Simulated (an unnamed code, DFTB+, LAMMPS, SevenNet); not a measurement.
## How well does each level of theory give the lattice parameter c of rhombohedral A7 Bi?

Reference value: 11.796 Å (measured, low temperature, zero-point motion not removed, hexagonal setting; as tabulated in Arnaud et al. (2016), arXiv:1602.08959).

```tsv
level (code)	value (Å)
MEAM Bi.meam (LAMMPS)	11.598
GFN1-xTB as cut by DFTB+	11.973
SevenNet-l3i5	12.134
LDA (unnamed code)	11.501
PBE (unnamed code)	12.195
PBEsol (unnamed code)	11.649
RPBE (unnamed code)	___
PBE-D3(BJ) (unnamed code)	11.661
r²SCAN+rVV10 (unnamed code)	12.050
HSE06 (unnamed code)	___
LC-ωPBE (unnamed code)	___
Hartree–Fock (unnamed code)	___
```

Fill in the missing entries.


- RPBE (unnamed code), value (Å): 12.814
- HSE06 (unnamed code), value (Å): 12.236
- LC-ωPBE (unnamed code), value (Å): 13.279
- Hartree–Fock (unnamed code), value (Å): 22.722 (rough: the layers have nearly come apart, and the energy hardly changes with their spacing)

Differences against the reference: MEAM Bi.meam -1.68 %, GFN1-xTB as cut by DFTB+ +1.50 %, SevenNet-l3i5 +2.87 %, LDA -2.50 %, PBE +3.38 %, PBEsol -1.25 %, RPBE +8.63 %, PBE-D3(BJ) -1.14 %, r²SCAN+rVV10 +2.15 %, HSE06 +3.73 %, LC-ωPBE +12.6 %, Hartree–Fock +93 %.

Once the reference is moved by up to 0.50 % (a margin picked here for doubts on the reference and the settings, and for temperature and zero-point motion) and values within 0.17 % count as equal, the nearest can be PBE-D3(BJ) (-1.14 %), PBEsol (-1.25 %) or GFN1-xTB as cut by DFTB+ (+1.50 %). Of all the levels Hartree–Fock (+93 %) misses by most.

The measured value isn't corrected to a static lattice, so vibrations enter the comparison.  Density-functional levels without +SOC have no spin–orbit coupling. GFN1-xTB as cut by DFTB+: the method was fitted mainly to molecules. GFN1-xTB as cut by DFTB+: codes differ in how they cut the long-range tail of xTB's charge interaction in a crystal, so the value belongs to this code. LDA: LDA has no dispersion term either, though it tends to give short spacings of layers, chains or molecules. PBE, PBEsol, RPBE, HSE06, LC-ωPBE, Hartree–Fock: the cell comes from a level without a dispersion term, which matters for the spacing of layers, chains or molecules. RPBE, Hartree–Fock: the relaxed cell lies over 5 % above the measured volume, where the minimum can be shallow. Under Hartree–Fock it is so shallow (bulk modulus about 0.9 GPa) that c shows only that the layers hardly bind, not a firm spacing. Cutoffs and k meshes differ between the levels. The unnamed code's density-functional and Hartree–Fock values are scalar-relativistic unless marked +SOC, with PAW data made under PBE.

Empirical potentials (MEAM Bi.meam) are fitted to chosen data: where that held the value shown, agreement is built in, and what lay outside the fit can be far off. Machine-learned potentials (SevenNet-l3i5) are trained on DFT data: a solid inside that data is no test of them.

Differences are worked out from the printed values.
